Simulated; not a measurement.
**fcc Rh: properties by level of theory**

Reference values: lattice constant a 3.794 Å (measured, static lattice: zero-point anharmonic expansion removed; as tabulated in Mejia-Rodriguez and Trickey (2018), arXiv:1807.09216); bulk modulus 271 GPa (measured, corrected for temperature and zero-point phonon effects, sources range from 271 to 289; as tabulated in Levämäki et al. (2014), arXiv:1402.3671).

```json
[
 {"level (code)": "LDA", "lattice constant a (Å)": "3.754", "bulk modulus B0 (GPa)": "318"},
 {"level (code)": "PBEsol", "lattice constant a (Å)": "3.780", "bulk modulus B0 (GPa)": "295"},
 {"level (code)": "r²SCAN-D4", "lattice constant a (Å)": "3.788", "bulk modulus B0 (GPa)": "291"},
 {"level (code)": "r²SCAN+rVV10", "lattice constant a (Å)": "3.788", "bulk modulus B0 (GPa)": "293"},
 {"level (code)": "PBE0", "lattice constant a (Å)": "3.781", "bulk modulus B0 (GPa)": "294"}
]
```

Differences from the reference values (errors of the level alone only where the reference is corrected to a static lattice):

```json
[
 {"level": "LDA", "lattice constant a (%)": "-1.05", "bulk modulus (%)": "+17.3"},
 {"level": "PBEsol", "lattice constant a (%)": "-0.37", "bulk modulus (%)": "+8.9"},
 {"level": "r²SCAN-D4", "lattice constant a (%)": "-0.16", "bulk modulus (%)": "+7.4"},
 {"level": "r²SCAN+rVV10", "lattice constant a (%)": "-0.16", "bulk modulus (%)": "+8.1"},
 {"level": "PBE0", "lattice constant a (%)": "-0.34", "bulk modulus (%)": "+8.5"}
]
```

Nearest: lattice constant a, r²SCAN-D4 or r²SCAN+rVV10; bulk modulus, r²SCAN-D4 or r²SCAN+rVV10 or PBE0 or PBEsol.

The program's density-functional and Hartree–Fock values are scalar-relativistic unless marked +SOC, with PAW data made under PBE.

Differences are worked out from the printed values.

Static lattice: no zero-point or thermal effects.

The program is a quantum-chemistry and plane-wave code.
